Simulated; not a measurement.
YIr (CsCl type, Pm-3m), plane-wave PAW PBEsol, all energies at zero smearing, with the estimated change up to a 700 eV cutoff added, with one set of potentials and settings (totals compare only within such a set). Cell of 2 atoms (1 Ir, 1 Y): -15595.591 eV.

```json
[
 {"element": "Ir", "reference phase": "Fm-3m, 1 atoms in the cell", "E (eV/atom)": "-11799.0386"},
 {"element": "Y", "reference phase": "P6_3/mmc, 2 atoms in the cell", "E (eV/atom)": "-3795.0735"}
]
```

Formation energy per atom, worked out: (-15595.591 − 1×(-11799.0386) − 1×(-3795.0735))/2 = -0.739 eV/atom (-71 kJ per mol of atoms), at 0 K, without zero-point energy or fitted corrections.

Measured, for comparison: ΔH_f (eV/atom) -0.68 [room temperature; 298 K; as given in Amanda Wang, Ryan Kingsbury, Matthew McDermott et al., Scientific Reports (2021), doi:10.1038/s41598-021-94550-5] against -0.74. The calculation is for a static lattice.

The workflow started from an entry of the Crystallography Open Database (COD). Its standing as an ambient phase is unchecked. The cell was relaxed with PBEsol under the symmetry of its start; its stability against distortions is not shown here. The run is not spin-polarised. The references are the lowest solids computed at this level, not always the standard phases. Scalar-relativistic: spin–orbit coupling is off unless named, which matters more the heavier the elements.

Potentials: the later of the program's two PAW sets.
